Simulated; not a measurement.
hcp Ti, treated with PBEsol (plane waves, PAW).

Run with plane-wave cutoff 520 eV, 24×24×14 k mesh (along the axes of the cell as run), Fermi–Dirac smearing of width 0.0305 eV (set automatically), no spin polarisation, scalar-relativistic PAW data made under PBE.

Computed at the level's own relaxed cell.

```xyz
2
Lattice="2.9011 0.0000 0.0000 -1.4506 2.5125 0.0000 0.0000 0.0000 4.5898" Properties=species:S:1:pos:R:3 pbc="T T T"
Ti     1.4506     0.8375     3.4423
Ti     0.0000     1.6750     1.1474
```

Q: Give the elastic tensor (Voigt notation, GPa, ions relaxed, in the Cartesian axes of the cell as printed).

A: 
```
  184.0    89.4    82.7     0.0     0.0     0.0
   89.4   184.0    82.7     0.0     0.0     0.0
   82.7    82.7   197.5     0.0     0.0     0.0
    0.0     0.0     0.0    43.0     0.0     0.0
    0.0     0.0     0.0     0.0    43.0     0.0
    0.0     0.0     0.0     0.0     0.0    47.3
```

Measured, for comparison: elastic constant C11 176 GPa, elastic constant C12 87 GPa, elastic constant C44 51 GPa, elastic constant C33 191 GPa (4 K, not corrected to a static lattice; as tabulated in Ferrari et al. (2019), arXiv:1905.01197). The computed C11, C12 and C33 lie a little above the measured values, and C44 lies clearly below. A static lattice is as a rule a little smaller and stiffer than an uncorrected measurement, which can account for part of this in the elastic constant C11, elastic constant C12, elastic constant C33.

Static lattice: no zero-point or thermal effects.

The program is a quantum-chemistry and plane-wave code.
